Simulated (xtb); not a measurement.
xtb input (GFN2-xTB):

```bash
xtb mol.xyz --gfn 2 --ohess tight --chrg -1 --uhf 0
```
mol.xyz:
```
8

C      1.10407447    -0.49164359    -0.01913425
C     -0.05169320     0.47559779    -0.01502791
O     -1.24361514    -0.32502175     0.02790373
H     -1.96711211     0.30682942     0.02922801
H      0.00660887     1.09290981     0.91117565
H     -0.02350173     1.08634697    -0.87216659
H      1.09778493    -1.10372205     0.88314712
H      1.11222076    -1.11082040    -0.89805090
```

Output (during the optimisation the C–O bond of the starting ⁻CH₂CH₂OH anion largely breaks, giving a complex of hydroxide with ethylene; the frequencies and thermochemistry belong to that structure):

```
           -------------------------------------------------
          |                Calculation Setup                |
           -------------------------------------------------

           -------------------------------------------------
          |                 G F N 2 - x T B                 |
           -------------------------------------------------

        Reference                      10.1021/acs.jctc.8b01176
      * Hamiltonian:
        H0-scaling (s, p, d)           1.850000    2.230000    2.230000
        zeta-weighting                 0.500000
      * Dispersion:
        s8                             2.700000
        a1                             0.520000
        a2                             5.000000
        s9                             5.000000
      * Repulsion:
        kExp                           1.500000    1.000000
        rExp                           1.000000
      * Coulomb:
        alpha                          2.000000
        third order                    shell-resolved
        anisotropic                    true
        a3                             3.000000
        a5                             4.000000
        cn-shift                       1.200000
        cn-exp                         4.000000
        max-rad                        5.000000

          ...................................................
          :                      SETUP                      :
          :.................................................:
          :  # basis functions                  17          :
          :  # atomic orbitals                  17          :
          :  # shells                           11          :
          :  # electrons                        20          :
          :  max. iterations                   250          :
          :  Hamiltonian                  GFN2-xTB          :
          :  restarted?                      false          :
          :  GBSA solvation                  false          :
          :  PC potential                    false          :
          :  electronic temp.          300.0000000     K    :
          :  accuracy                    1.0000000          :
          :  -> integral cutoff          0.2500000E+02      :
          :  -> integral neglect         0.1000000E-07      :
          :  -> SCF convergence          0.1000000E-05 Eh   :
          :  -> wf. convergence          0.1000000E-03 e    :
          :  Broyden damping             0.4000000          :
          :  net charge                         -1          :
          :  unpaired electrons                  0          :
          ...................................................

 iter      E             dE          RMSdq      gap      omega  full diag
   1    -11.0007338 -0.110007E+02  0.451E+00   10.42       0.0  T
   2    -11.0587806 -0.580468E-01  0.260E+00    8.17       1.0  T
   3    -11.0608929 -0.211223E-02  0.142E+00    8.13       1.0  T
   4    -11.0612906 -0.397698E-03  0.190E-01    7.72       1.0  T
   5    -11.0613141 -0.235546E-04  0.662E-02    7.82       1.0  T
   6    -11.0613173 -0.316973E-05  0.188E-02    7.81       1.9  T
[...]
      molecular mass/u    :       45.0605805
   center of mass at/Å    :       -0.2540229      -0.1247112      -0.0001734
  moments of inertia/u·Å² :        0.1300458E+02   0.7046391E+02   0.7680797E+02
rotational constants/cm⁻¹ :        0.1296284E+01   0.2392378E+00   0.2194776E+00

 * 5 selected distances

     #   Z          #   Z                                           value/Å
     1   6 C        2   6 C                                       1.3662793 (max)
     2   6 C        5   1 H                                       1.0861450
     2   6 C        6   1 H                                       1.0857905
     1   6 C        7   1 H                                       1.0862412
     1   6 C        8   1 H                                       1.0850112 (min)

 * 2 distinct bonds (by element types)

   Z      Z             #   av. dist./Å        max./Å        min./Å
   1 H    6 C           4     1.0857970     1.0862412     1.0850112
   6 C    6 C           1     1.3662793     1.3662793     1.3662793

           -------------------------------------------------
          |               Frequency Printout                |
           -------------------------------------------------
 projected vibrational frequencies (cm⁻¹)
eigval :       -0.00    -0.00    -0.00     0.00     0.00     0.00
eigval :      110.77   292.36   397.32   521.33   702.12   776.24
eigval :      784.75  1074.26  1106.51  1224.67  1350.29  1450.26
eigval :     1576.01  2965.97  2973.38  2985.33  2994.62  3584.45
 reduced masses (amu)
   1:  9.77   2: 10.25   3: 12.39   4: 13.60   5: 12.98   6:  7.28   7:  2.05   8: 11.78
   9: 11.36  10:  2.95  11:  4.66  12:  2.43  13:  1.83  14:  1.79  15:  2.22  16:  4.27
Molecule has the following symmetry elements: (sigma)
It seems to be the Cs point group
  17:  5.23  18:  2.37  19:  7.00  20:  1.81  21:  1.60  22:  1.93  23:  1.74  24:  1.90
 IR intensities (km·mol⁻¹)
   1:  9.94   2:  9.58   3: 10.61   4: 19.43   5: 13.74   6: 20.55   7: 76.15   8:210.45
   9:293.06  10:  3.51  11: 61.58  12: 92.16  13:  5.34  14:  0.34  15: 42.86  16:  0.07
  17:103.06  18: 54.12  19:102.09  20: 81.59  21:138.20  22:301.62  23:209.03  24:105.03
 Raman intensities (Ä⁴*amu⁻¹)
   1:  0.00   2:  0.00   3:  0.00   4:  0.00   5:  0.00   6:  0.00   7:  0.00   8:  0.00
   9:  0.00  10:  0.00  11:  0.00  12:  0.00  13:  0.00  14:  0.00  15:  0.00  16:  0.00
  17:  0.00  18:  0.00  19:  0.00  20:  0.00  21:  0.00  22:  0.00  23:  0.00  24:  0.00
 output can be read by thermo (or use thermo option).
 writing <g98.out> molden fake output.
 recommended (thermochemical) frequency scaling factor: 1.0
           -------------------------------------------------
          |             Thermodynamic Functions             |
           -------------------------------------------------

cs  symmetry found (for desy threshold:  0.10E+00) used in thermo

          ...................................................
          :                      SETUP                      :
          :.................................................:
          :  # frequencies                          18      :
          :  # imaginary freq.                       0      :
          :  linear?                             false      :
          :  only rotor calc.                    false      :
          :  symmetry                               cs      :
          :  rotational number                       1      :
          :  scaling factor                  1.0000000      :
          :  rotor cutoff                   50.0000000 cm⁻¹ :
          :  imag. cutoff                  -20.0000000 cm⁻¹ :
          :.................................................:

    mode    ω/cm⁻¹     T·S(HO)/kcal·mol⁻¹    T·S(FR)/kcal·mol⁻¹   T·S(vib)
   ------------------------------------------------------------------------
       1    110.77    -0.97059 ( 96.01%)    -0.82007 (  3.99%)    -0.96459
       2    292.36    -0.43538 ( 99.91%)    -0.53308 (  0.09%)    -0.43546
   ------------------------------------------------------------------------

   temp. (K)  partition function   enthalpy   heat capacity  entropy
                                   cal/mol     cal/K/mol   cal/K/mol   J/K/mol
 298.15  VIB   4.49                 1274.426      9.500      7.239
         ROT  0.203E+05              888.752      2.981     22.688
         INT  0.910E+05             2163.178     12.481     29.927
         TR   0.293E+27             1481.254      4.968     37.325
         TOT                        3644.4324    17.4490    67.2522   281.3834

       T/K    H(0)-H(T)+PV         H(T)/Eh          T*S/Eh         G(T)/Eh
   ------------------------------------------------------------------------
    298.15    0.580777E-02    0.670236E-01    0.319537E-01    0.350699E-01
   ------------------------------------------------------------------------

         :::::::::::::::::::::::::::::::::::::::::::::::::::::
         ::                  THERMODYNAMIC                  ::
         :::::::::::::::::::::::::::::::::::::::::::::::::::::
         :: total free energy         -10.941177389224 Eh   ::
         ::.................................................::
         :: total energy              -10.976247298381 Eh   ::
         :: zero point energy           0.061215843716 Eh   ::
         :: G(RRHO) w/o ZPVE           -0.026145934559 Eh   ::
         :: G(RRHO) contrib.            0.035069909157 Eh   ::
         :::::::::::::::::::::::::::::::::::::::::::::::::::::

optimized geometry written to: xtbopt.xyz

           -------------------------------------------------
          | TOTAL ENERGY              -10.976247298381 Eh   |
          | TOTAL ENTHALPY            -10.909223681950 Eh   |
          | TOTAL FREE ENERGY         -10.941177389224 Eh   |
          | GRADIENT NORM               0.000778553664 Eh/α |
          | HOMO-LUMO GAP               4.239363752755 eV   |
Note: The following floating-point exceptions are signalling: IEEE_UNDERFLOW_FLAG IEEE_DENORMAL
normal termination of xtb
           -------------------------------------------------

------------------------------------------------------------------------
------------------------------------------------------------------------
 total:
 SCF:
 ANC optimizer:
 analytical hessian:
```
